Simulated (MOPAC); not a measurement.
# C5H10O (cyclopentanol) at PM6

What is the adiabatic ionisation energy of C5H10O (cyclopentanol) at PM6? 

The results are computed with MOPAC 23.2.5.

6 further runs of the same task are left out: 6 set aside as unsound or not needed.

**What was measured.**

From CRC Handbook of Chemistry and Physics, for the gas at 298.15 K: heat of formation -58 kcal/mol.

How close the calculation comes is told below.

### Step 1. The structure to begin with

C5H10O has 16 atoms, charge 0, and is taken as a singlet. As SMILES, `OC1CCCC1`. All atoms were displaced at random from a relaxed shape. The run starts from this shape.

Bond lengths: O1–C2 1.426 Å, C2–C3 1.537 Å, C3–C4 1.551 Å, C4–C5 1.534 Å, C2–C6 1.531 Å, C5–C6 1.513 Å, O1–H7 0.969 Å, C2–H8 1.077 Å, C3–H9 1.096 Å, C3–H10 1.091 Å, C4–H11 1.100 Å, C4–H12 1.070 Å, C5–H13 1.125 Å, C5–H14 1.080 Å, C6–H15 1.105 Å, C6–H16 1.114 Å. Some angles: O1–C2–C3 111.7°, O1–C2–C6 111.6°, C3–C2–C6 103.0°, C2–C3–C4 107.5°, C3–C4–C5 104.7°, C4–C5–C6 103.7°, C2–C6–C5 104.7°, O1–C2–H8 105.5°, C3–C2–H8 112.1°, C6–C2–H8 113.2°.

### Step 2. A geometry optimisation at PM6

mol.mop

```
PM6 EF GNORM=0.01 CYCLES=300 DISP BONDS GRADIENTS AUX(PRECISION=9) THREADS=1
optimise of C5H10O

O      0.406718 1     2.047543 1     0.499954 1
C      0.343027 1     0.693922 1     0.945023 1
C      1.261638 1    -0.220000 1     0.118794 1
C      0.370642 1    -0.981998 1    -0.897163 1
C     -1.025291 1    -0.368056 1    -0.729617 1
C     -1.044071 1     0.089026 1     0.712164 1
H      0.141683 1     2.086620 1    -0.431412 1
H      0.624669 1     0.719798 1     1.983774 1
H      2.020661 1     0.401557 1    -0.369136 1
H      1.783127 1    -0.924729 1     0.768594 1
H      0.751652 1    -0.902253 1    -1.926436 1
H      0.347405 1    -2.019400 1    -0.636958 1
H     -1.141335 1     0.529256 1    -1.398138 1
H     -1.830470 1    -1.037560 1    -0.995163 1
H     -1.150817 1    -0.786967 1     1.376581 1
H     -1.856069 1     0.808287 1     0.963728 1
```

Command:

```
mopac mol.mop
```

mol.out:

```text
MOPAC v23.2.5
PM6 CALCULATION RESULTS

 *  PM6        - The PM6 Hamiltonian to be used
 *  EF         - USE EF ROUTINE FOR MINIMUM SEARCH
 *  THREADS=1  - MULTI-THREADING NOT USED
 *  CYCLES=    - DO A MAXIMUM OF 300 STEPS
 *  GNORM      - EXIT WHEN GRADIENT NORM DROPS BELOW 0.010
 *  AUX        - OUTPUT AUXILIARY INFORMATION
 *  GRADIENTS  - ALL GRADIENTS TO BE PRINTED
 *  DISP       - PRINT DISPERSION AND HYDROGEN BOND ENERGIES
 *  BONDS      - FINAL BOND-ORDER MATRIX TO BE PRINTED
PM6 EF GNORM=0.01 CYCLES=300 DISP BONDS GRADIENTS AUX(PRECISION=9) THREADS=1
 optimise of C5H10O

   ATOM   CHEMICAL          X               Y               Z
  NUMBER   SYMBOL      (ANGSTROMS)     (ANGSTROMS)     (ANGSTROMS)

     1       O          0.40671800  *   2.04754300  *   0.49995400  *
     2       C          0.34302700  *   0.69392200  *   0.94502300  *
     3       C          1.26163800  *  -0.22000000  *   0.11879400  *
     4       C          0.37064200  *  -0.98199800  *  -0.89716300  *
     5       C         -1.02529100  *  -0.36805600  *  -0.72961700  *
     6       C         -1.04407100  *   0.08902600  *   0.71216400  *
[... 8 lines of this table left out ...]
    15       H         -1.15081700  *  -0.78696700  *   1.37658100  *
    16       H         -1.85606900  *   0.80828700  *   0.96372800  *

          CARTESIAN COORDINATES

    NO.       ATOM           X           Y           Z

     1         O          0.4067      2.0475      0.5000
     2         C          0.3430      0.6939      0.9450
     3         C          1.2616     -0.2200      0.1188
     4         C          0.3706     -0.9820     -0.8972
     5         C         -1.0253     -0.3681     -0.7296
     6         C         -1.0441      0.0890      0.7122
[... 8 lines of this table left out ...]
    15         H         -1.1508     -0.7870      1.3766
    16         H         -1.8561      0.8083      0.9637

           Empirical Formula: C5 H10 O  =    16 atoms

      MOLECULAR POINT GROUP   :   C1

      RHF CALCULATION, NO. OF DOUBLY OCCUPIED LEVELS = 18

          Geometry optimization using EF

          DIAGONAL MATRIX USED AS START HESSIAN

 CYCLE:     1 TIME:   0.008 TIME LEFT:  2.00D  GRAD.:    59.215 HEAT: -62.52227
 CYCLE:     2 TIME:   0.008 TIME LEFT:  2.00D  GRAD.:    27.001 HEAT: -63.90920
 CYCLE:     3 TIME:   0.000 TIME LEFT:  2.00D  GRAD.:    19.794 HEAT: -64.30171
 CYCLE:     4 TIME:   0.008 TIME LEFT:  2.00D  GRAD.:    18.706 HEAT: -64.52223
 CYCLE:     5 TIME:   0.000 TIME LEFT:  2.00D  GRAD.:    21.517 HEAT: -64.64019
 CYCLE:     6 TIME:   0.008 TIME LEFT:  2.00D  GRAD.:    16.806 HEAT: -64.81898
 CYCLE:     7 TIME:   0.008 TIME LEFT:  2.00D  GRAD.:     9.776 HEAT: -64.94957
 CYCLE:     8 TIME:   0.000 TIME LEFT:  2.00D  GRAD.:    10.058 HEAT: -65.05412
 CYCLE:     9 TIME:   0.000 TIME LEFT:  2.00D  GRAD.:    17.840 HEAT: -65.11335
 CYCLE:    10 TIME:   0.008 TIME LEFT:  2.00D  GRAD.:    18.667 HEAT: -65.17937
 CYCLE:    11 TIME:   0.000 TIME LEFT:  2.00D  GRAD.:    14.369 HEAT: -65.31222
 CYCLE:    12 TIME:   0.008 TIME LEFT:  2.00D  GRAD.:    12.395 HEAT: -65.42158
 CYCLE:    13 TIME:   0.000 TIME LEFT:  2.00D  GRAD.:    12.867 HEAT: -65.54400
 CYCLE:    14 TIME:   0.000 TIME LEFT:  2.00D  GRAD.:    12.885 HEAT: -65.73184
 CYCLE:    15 TIME:   0.008 TIME LEFT:  2.00D  GRAD.:    10.275 HEAT: -65.96526
 CYCLE:    16 TIME:   0.000 TIME LEFT:  2.00D  GRAD.:    12.211 HEAT: -66.15285
 CYCLE:    17 TIME:   0.008 TIME LEFT:  2.00D  GRAD.:    11.477 HEAT: -66.25990
 CYCLE:    18 TIME:   0.000 TIME LEFT:  2.00D  GRAD.:     7.043 HEAT: -66.38263
 CYCLE:    19 TIME:   0.000 TIME LEFT:  2.00D  GRAD.:     7.585 HEAT: -66.45059
 CYCLE:    20 TIME:   0.008 TIME LEFT:  2.00D  GRAD.:     6.252 HEAT: -66.48740
 CYCLE:    21 TIME:   0.000 TIME LEFT:  2.00D  GRAD.:     5.386 HEAT: -66.52102
 CYCLE:    22 TIME:   0.008 TIME LEFT:  2.00D  GRAD.:     5.076 HEAT: -66.57148
 CYCLE:    23 TIME:   0.000 TIME LEFT:  2.00D  GRAD.:     4.342 HEAT: -66.60052
 CYCLE:    24 TIME:   0.000 TIME LEFT:  2.00D  GRAD.:     3.595 HEAT: -66.62017
 CYCLE:    25 TIME:   0.008 TIME LEFT:  2.00D  GRAD.:     3.661 HEAT: -66.63726
 CYCLE:    26 TIME:   0.000 TIME LEFT:  2.00D  GRAD.:     2.735 HEAT: -66.65931
 CYCLE:    27 TIME:   0.008 TIME LEFT:  2.00D  GRAD.:     1.974 HEAT: -66.66792
 CYCLE:    28 TIME:   0.000 TIME LEFT:  2.00D  GRAD.:     1.517 HEAT: -66.67268
 CYCLE:    29 TIME:   0.000 TIME LEFT:  2.00D  GRAD.:     1.388 HEAT: -66.67695
 CYCLE:    30 TIME:   0.008 TIME LEFT:  2.00D  GRAD.:     1.272 HEAT: -66.68040
 CYCLE:    31 TIME:   0.000 TIME LEFT:  2.00D  GRAD.:     1.207 HEAT: -66.68358
 CYCLE:    32 TIME:   0.008 TIME LEFT:  2.00D  GRAD.:     1.259 HEAT: -66.68660
 CYCLE:    33 TIME:   0.000 TIME LEFT:  2.00D  GRAD.:     1.398 HEAT: -66.69052
 CYCLE:    34 TIME:   0.000 TIME LEFT:  2.00D  GRAD.:     1.440 HEAT: -66.69545
 CYCLE:    35 TIME:   0.008 TIME LEFT:  2.00D  GRAD.:     1.081 HEAT: -66.70058
 CYCLE:    36 TIME:   0.000 TIME LEFT:  2.00D  GRAD.:     0.704 HEAT: -66.70217
 CYCLE:    37 TIME:   0.008 TIME LEFT:  2.00D  GRAD.:     0.435 HEAT: -66.70323
 CYCLE:    38 TIME:   0.000 TIME LEFT:  2.00D  GRAD.:     0.351 HEAT: -66.70353
 CYCLE:    39 TIME:   0.008 TIME LEFT:  2.00D  GRAD.:     0.208 HEAT: -66.70386
 CYCLE:    40 TIME:   0.000 TIME LEFT:  2.00D  GRAD.:     0.144 HEAT: -66.70393
 CYCLE:    41 TIME:   0.000 TIME LEFT:  2.00D  GRAD.:     0.108 HEAT: -66.70397
 CYCLE:    42 TIME:   0.008 TIME LEFT:  2.00D  GRAD.:     0.078 HEAT: -66.70399
 CYCLE:    43 TIME:   0.000 TIME LEFT:  2.00D  GRAD.:     0.084 HEAT: -66.70401
 CYCLE:    44 TIME:   0.000 TIME LEFT:  2.00D  GRAD.:     0.062 HEAT: -66.70402
 CYCLE:    45 TIME:   0.008 TIME LEFT:  2.00D  GRAD.:     0.051 HEAT: -66.70403
 CYCLE:    46 TIME:   0.000 TIME LEFT:  2.00D  GRAD.:     0.044 HEAT: -66.70404
 CYCLE:    47 TIME:   0.008 TIME LEFT:  2.00D  GRAD.:     0.076 HEAT: -66.70405
 CYCLE:    48 TIME:   0.000 TIME LEFT:  2.00D  GRAD.:     0.054 HEAT: -66.70405
 CYCLE:    49 TIME:   0.000 TIME LEFT:  2.00D  GRAD.:     0.095 HEAT: -66.70407
 CYCLE:    50 TIME:   0.008 TIME LEFT:  2.00D  GRAD.:     0.087 HEAT: -66.70408
 CYCLE:    51 TIME:   0.000 TIME LEFT:  2.00D  GRAD.:     0.123 HEAT: -66.70415
 CYCLE:    52 TIME:   0.008 TIME LEFT:  2.00D  GRAD.:     0.153 HEAT: -66.70420
 CYCLE:    53 TIME:   0.000 TIME LEFT:  2.00D  GRAD.:     0.544 HEAT: -66.70372
 CYCLE:    54 TIME:   0.008 TIME LEFT:  2.00D  GRAD.:     0.204 HEAT: -66.70438
 CYCLE:    55 TIME:   0.000 TIME LEFT:  2.00D  GRAD.:     0.153 HEAT: -66.70445
 CYCLE:    56 TIME:   0.000 TIME LEFT:  2.00D  GRAD.:     0.229 HEAT: -66.70470
 CYCLE:    57 TIME:   0.008 TIME LEFT:  2.00D  GRAD.:     0.217 HEAT: -66.70491
 CYCLE:    58 TIME:   0.000 TIME LEFT:  2.00D  GRAD.:     0.256 HEAT: -66.70513
 CYCLE:    59 TIME:   0.008 TIME LEFT:  2.00D  GRAD.:     0.116 HEAT: -66.70527
 CYCLE:    60 TIME:   0.000 TIME LEFT:  2.00D  GRAD.:     0.084 HEAT: -66.70526
 CYCLE:    61 TIME:   0.000 TIME LEFT:  2.00D  GRAD.:     0.063 HEAT: -66.70527
 CYCLE:    62 TIME:   0.008 TIME LEFT:  2.00D  GRAD.:     0.210 HEAT: -66.70526
 CYCLE:    63 TIME:   0.000 TIME LEFT:  2.00D  GRAD.:     0.095 HEAT: -66.70539
 CYCLE:    64 TIME:   0.008 TIME LEFT:  2.00D  GRAD.:     0.092 HEAT: -66.70528
 CYCLE:    65 TIME:   0.000 TIME LEFT:  2.00D  GRAD.:     0.045 HEAT: -66.70541
 CYCLE:    66 TIME:   0.008 TIME LEFT:  2.00D  GRAD.:     0.085 HEAT: -66.70544
 CYCLE:    67 TIME:   0.000 TIME LEFT:  2.00D  GRAD.:     0.063 HEAT: -66.70546
 CYCLE:    68 TIME:   0.000 TIME LEFT:  2.00D  GRAD.:     0.055 HEAT: -66.70549
 CYCLE:    69 TIME:   0.008 TIME LEFT:  2.00D  GRAD.:     0.021 HEAT: -66.70550
 CYCLE:    70 TIME:   0.000 TIME LEFT:  2.00D  GRAD.:     0.187 HEAT: -66.70523
 CYCLE:    71 TIME:   0.008 TIME LEFT:  2.00D  GRAD.:     0.038 HEAT: -66.70549
 CYCLE:    72 TIME:   0.000 TIME LEFT:  2.00D  GRAD.:     0.206 HEAT: -66.70519
 CYCLE:    73 TIME:   0.008 TIME LEFT:  2.00D  GRAD.:     0.018 HEAT: -66.70550
 CYCLE:    74 TIME:   0.000 TIME LEFT:  2.00D  GRAD.:     0.072 HEAT: -66.70544
 CYCLE:    75 TIME:   0.008 TIME LEFT:  2.00D  GRAD.:     0.065 HEAT: -66.70542
 CYCLE:    76 TIME:   0.000 TIME LEFT:  2.00D  GRAD.:     0.045 HEAT: -66.70542
 CYCLE:    77 TIME:   0.000 TIME LEFT:  2.00D  GRAD.:     0.017 HEAT: -66.70544
 CYCLE:    78 TIME:   0.008 TIME LEFT:  2.00D  GRAD.:     1.201 HEAT: -66.70435
 CYCLE:    79 TIME:   0.000 TIME LEFT:  2.00D  GRAD.:     0.332 HEAT: -66.70488
 CYCLE:    80 TIME:   0.008 TIME LEFT:  2.00D  GRAD.:     1.614 HEAT: -66.69780
 CYCLE:    81 TIME:   0.000 TIME LEFT:  2.00D  GRAD.:     0.082 HEAT: -66.70545

 HEAT OF FORMATION IS ESSENTIALLY STATIONARY

 -------------------------------------------------------------------------------
 PM6 EF GNORM=0.01 CYCLES=300 DISP BONDS GRADIENTS AUX(PRECISION=9) THREADS=1
 optimise of C5H10O

     GEOMETRY OPTIMISED USING EIGENVECTOR FOLLOWING (EF).
     SCF FIELD WAS ACHIEVED

                              PM6 CALCULATION

          FINAL HEAT OF FORMATION =        -66.70545 KCAL/MOL =    -279.09558 KJ/MOL

          TOTAL ENERGY            =     -23999.71325 KCAL/MOL = ELECTRONIC ENERGY + CORE-CORE REPULSION
          ENERGY OF ATOMS         =      23933.00780 KCAL/MOL
                              SUM =        -66.70545 KCAL/MOL
          DISPERSION ENERGY       =          0.00000 KCAL/MOL
                              SUM =        -66.70545 KCAL/MOL = FINAL HEAT OF FORMATION

          TOTAL ENERGY            =      -1040.72607 EV
          ELECTRONIC ENERGY       =      -4469.86613 EV
          CORE-CORE REPULSION     =       3429.14006 EV
          COSMO AREA              =        129.24 SQUARE ANGSTROMS
          COSMO VOLUME            =        121.11 CUBIC ANGSTROMS

          GRADIENT NORM           =          0.08237          =       0.02059 PER ATOM
          IONIZATION POTENTIAL    =         10.369599 EV
          HOMO LUMO ENERGIES (EV) =        -10.370  2.941
          NO. OF FILLED LEVELS    =         18
          MOLECULAR WEIGHT        =         86.1334         POINT GROUP:  C1

          MOLECULAR DIMENSIONS (Angstroms)

            Atom       Atom       Distance
            H    12    H     7     4.36406
            H    15    H     9     4.02095
            H     8    H    13     4.01640

          SCF CALCULATIONS        =         87

          WALL-CLOCK TIME         =      0.289 SECONDS
          COMPUTATION TIME        =      0.289 SECONDS

       FINAL  POINT  AND  DERIVATIVES

   PARAMETER     ATOM    TYPE            VALUE        GRADIENT
      1          1  O    CARTESIAN X     0.499977     -0.007025  KCAL/ANGSTROM
      2          1  O    CARTESIAN Y     2.052471     -0.033971  KCAL/ANGSTROM
      3          1  O    CARTESIAN Z     0.693584     -0.002095  KCAL/ANGSTROM
      4          2  C    CARTESIAN X     0.337461     -0.001613  KCAL/ANGSTROM
      5          2  C    CARTESIAN Y     0.650860      0.016888  KCAL/ANGSTROM
      6          2  C    CARTESIAN Z     0.947971     -0.001486  KCAL/ANGSTROM
      7          3  C    CARTESIAN X     1.274936      0.005449  KCAL/ANGSTROM
      8          3  C    CARTESIAN Y    -0.177811      0.001608  KCAL/ANGSTROM
      9          3  C    CARTESIAN Z     0.046279      0.009938  KCAL/ANGSTROM
     10          4  C    CARTESIAN X     0.392314      0.018964  KCAL/ANGSTROM
     11          4  C    CARTESIAN Y    -0.982966      0.003612  KCAL/ANGSTROM
     12          4  C    CARTESIAN Z    -0.921498      0.016523  KCAL/ANGSTROM
     13          5  C    CARTESIAN X    -1.062497     -0.012122  KCAL/ANGSTROM
     14          5  C    CARTESIAN Y    -0.519307      0.014615  KCAL/ANGSTROM
     15          5  C    CARTESIAN Z    -0.711566      0.015129  KCAL/ANGSTROM
     16          6  C    CARTESIAN X    -1.105095     -0.010142  KCAL/ANGSTROM
     17          6  C    CARTESIAN Y     0.203774      0.003913  KCAL/ANGSTROM
     18          6  C    CARTESIAN Z     0.642436     -0.005024  KCAL/ANGSTROM
     19          7  H    CARTESIAN X     0.286430      0.004257  KCAL/ANGSTROM
     20          7  H    CARTESIAN Y     2.267870     -0.006805  KCAL/ANGSTROM
     21          7  H    CARTESIAN Z    -0.234221      0.017986  KCAL/ANGSTROM
     22          8  H    CARTESIAN X     0.595967     -0.001338  KCAL/ANGSTROM
     23          8  H    CARTESIAN Y     0.586007      0.001917  KCAL/ANGSTROM
     24          8  H    CARTESIAN Z     2.024889     -0.022813  KCAL/ANGSTROM
     25          9  H    CARTESIAN X     1.969291     -0.010554  KCAL/ANGSTROM
     26          9  H    CARTESIAN Y     0.489500     -0.015360  KCAL/ANGSTROM
     27          9  H    CARTESIAN Z    -0.494376      0.011204  KCAL/ANGSTROM
     28         10  H    CARTESIAN X     1.911460     -0.013124  KCAL/ANGSTROM
     29         10  H    CARTESIAN Y    -0.844196      0.015129  KCAL/ANGSTROM
     30         10  H    CARTESIAN Z     0.651342     -0.013847  KCAL/ANGSTROM
     31         11  H    CARTESIAN X     0.708175     -0.000346  KCAL/ANGSTROM
     32         11  H    CARTESIAN Y    -0.836887      0.000605  KCAL/ANGSTROM
     33         11  H    CARTESIAN Z    -1.967494     -0.001195  KCAL/ANGSTROM
     34         12  H    CARTESIAN X     0.486038      0.002412  KCAL/ANGSTROM
     35         12  H    CARTESIAN Y    -2.064455      0.005402  KCAL/ANGSTROM
     36         12  H    CARTESIAN Z    -0.720150      0.000575  KCAL/ANGSTROM
     37         13  H    CARTESIAN X    -1.374379     -0.004647  KCAL/ANGSTROM
     38         13  H    CARTESIAN Y     0.159238     -0.004506  KCAL/ANGSTROM
     39         13  H    CARTESIAN Z    -1.524556     -0.000155  KCAL/ANGSTROM
     40         14  H    CARTESIAN X    -1.762325     -0.003543  KCAL/ANGSTROM
     41         14  H    CARTESIAN Y    -1.370494      0.003358  KCAL/ANGSTROM
     42         14  H    CARTESIAN Z    -0.735815      0.000456  KCAL/ANGSTROM
     43         15  H    CARTESIAN X    -1.474297      0.012085  KCAL/ANGSTROM
     44         15  H    CARTESIAN Y    -0.467872      0.014519  KCAL/ANGSTROM
     45         15  H    CARTESIAN Z     1.436224     -0.020668  KCAL/ANGSTROM
     46         16  H    CARTESIAN X    -1.789824      0.021288  KCAL/ANGSTROM
     47         16  H    CARTESIAN Y     1.068634     -0.020924  KCAL/ANGSTROM
     48         16  H    CARTESIAN Z     0.630680     -0.004524  KCAL/ANGSTROM

   ATOM   CHEMICAL          X               Y               Z
  NUMBER   SYMBOL      (ANGSTROMS)     (ANGSTROMS)     (ANGSTROMS)

     1       O          0.49997724  *   2.05247053  *   0.69358444  *
     2       C          0.33746102  *   0.65085977  *   0.94797091  *
     3       C          1.27493563  *  -0.17781106  *   0.04627863  *
     4       C          0.39231397  *  -0.98296634  *  -0.92149831  *
     5       C         -1.06249710  *  -0.51930695  *  -0.71156632  *
     6       C         -1.10509522  *   0.20377380  *   0.64243583  *
[... 8 lines of this table left out ...]
    15       H         -1.47429672  *  -0.46787154  *   1.43622438  *
    16       H         -1.78982413  *   1.06863442  *   0.63067994  *

                             CARTESIAN COORDINATES

   1    O        0.499977238     2.052470527     0.693584442
   2    C        0.337461017     0.650859770     0.947970909
   3    C        1.274935633    -0.177811061     0.046278629
   4    C        0.392313973    -0.982966343    -0.921498313
   5    C       -1.062497098    -0.519306952    -0.711566324
   6    C       -1.105095223     0.203773802     0.642435827
[... 8 lines of this table left out ...]
  15    H       -1.474296717    -0.467871538     1.436224383
  16    H       -1.789824126     1.068634417     0.630679942

           Empirical Formula: C5 H10 O  =    16 atoms

      MOLECULAR POINT GROUP   :   C1

                  EIGENVALUES
 -30.35965 -28.45247 -25.14272 -24.72725 -20.43868 -19.88798 -17.30913 -16.88964
 -15.25183 -14.52779 -14.44289 -13.28661 -12.37901 -12.27140 -12.06616 -11.59232
 -11.39253 -10.36960   2.94079   3.52990   3.56933   4.12227   4.53794   4.79800
   5.10754   5.40008   5.47405   5.93395   6.00858   6.11657   6.25462   6.31653
   6.37723   6.42032

              NET ATOMIC CHARGES AND DIPOLE CONTRIBUTIONS

  ATOM NO.   TYPE          CHARGE      No. of ELECS.   s-Pop       p-Pop
    1          O          -0.574396        6.5744     1.81883     4.75557
    2          C           0.218548        3.7815     1.10122     2.68023
    3          C          -0.355187        4.3552     1.10383     3.25136
    4          C          -0.241916        4.2419     1.08802     3.15389
    5          C          -0.241811        4.2418     1.08778     3.15403
    6          C          -0.355484        4.3555     1.10337     3.25211
[... 8 lines of this table left out ...]
   15          H           0.147231        0.8528     0.85277
   16          H           0.153917        0.8461     0.84608
 DIPOLE           X         Y         Z       TOTAL
 POINT-CHG.    -0.517    -1.860    -0.791     2.086
 HYBRID        -0.077     0.184    -0.440     0.483
 SUM           -0.594    -1.676    -1.230     2.162

          ATOMIC ORBITAL ELECTRON POPULATIONS

     Atom    s        px        py        pz
    1  O   1.81883   1.92533   1.37412   1.45612
    2  C   1.10122   0.92236   0.73841   1.01946
    3  C   1.10383   1.06842   1.10071   1.08223
    4  C   1.08802   0.98373   1.09029   1.07987
    5  C   1.08778   1.02252   1.10160   1.02991
    6  C   1.10337   1.06560   1.12751   1.05900
    7  H   0.68931
    8  H   0.87422
    9  H   0.84625
   10  H   0.85433
   11  H   0.87241
   12  H   0.87056
   13  H   0.87299
   14  H   0.87084
   15  H   0.85277
   16  H   0.84608

          BONDING CONTRIBUTION OF EACH M.O.

  1.6522  1.4645  1.9635  1.7894  1.9068  1.9551  1.7850  1.8640  1.9094  1.6771
  1.5579  1.5669  2.0196  2.0077  1.8498  1.6904  1.9325  0.7490 -1.8308 -2.0088
 -1.9721 -1.9641 -2.0630 -2.0138 -1.9215 -1.9070 -1.9572 -1.9684 -1.9323 -1.9848
 -1.9465 -1.9569 -1.9574 -1.9561

            (VALENCIES)   BOND ORDERS

     1  O     (1.888)     2  C 0.941     7  H 0.886     3  C 0.023     6  C 0.023

     2  C     (3.884)     6  C 0.979     3  C 0.979     8  H 0.961     1  O 0.941

     3  C     (3.953)     4  C 1.001     2  C 0.979    10  H 0.968     9  H 0.963     1  O 0.023

[... 23 lines of this table left out ...]

    16  H     (0.976)     6  C 0.963

 *                    *
 * JOB ENDED NORMALLY *
 *                    *

 TOTAL JOB TIME:             0.29 SECONDS

 == MOPAC DONE ==
```

Run time: 0.31 s. Hardware: 1 thread of Arm Neoverse N1, shared host.

Steps, from the record of the run:

| step | energy from the first frame kept (eV) | largest force (eV/Å) |
| --- | --- | --- |
| 0 | 0.0000 | 1.2078 |
| 4 | -0.0918 | 0.4522 |
| 8 | -0.1124 | 0.4076 |
| 12 | -0.1310 | 0.2259 |
| 16 | -0.1621 | 0.2167 |
| 20 | -0.1734 | 0.1239 |
| 24 | -0.1784 | 0.0673 |
| 28 | -0.1802 | 0.0334 |
| 32 | -0.1808 | 0.0303 |
| 36 | -0.1813 | 0.0076 |
| 40 | -0.1813 | 0.0021 |
| 44 | -0.1813 | 0.0008 |
| 48 | -0.1813 | 0.0020 |
| 52 | -0.1813 | 0.0112 |
| 56 | -0.1814 | 0.0050 |
| 60 | -0.1814 | 0.0016 |
| 64 | -0.1814 | 0.0008 |
| 68 | -0.1814 | 0.0006 |
| 72 | -0.1814 | 0.0004 |
| 76 | -0.1814 | 0.0003 |
| 80 | -0.1814 | 0.0015 |

After the run. Bond lengths: O1–C2 1.434 Å, C2–C3 1.542 Å, C3–C4 1.537 Å, C4–C5 1.541 Å, C2–C6 1.541 Å, C5–C6 1.536 Å, O1–H7 0.976 Å, C2–H8 1.109 Å, C3–H9 1.104 Å, C3–H10 1.102 Å, C4–H11 1.102 Å, C4–H12 1.104 Å, C5–H13 1.104 Å, C5–H14 1.102 Å, C6–H15 1.103 Å, C6–H16 1.103 Å. Some angles: O1–C2–C3 110.6°, O1–C2–C6 110.8°, C3–C2–C6 107.3°, C2–C3–C4 107.5°, C3–C4–C5 107.4°, C4–C5–C6 106.7°, C2–C6–C5 106.6°, O1–C2–H8 101.7°, C3–C2–H8 113.2°, C6–C2–H8 113.2°.

(Continued in part 2 of 2.)
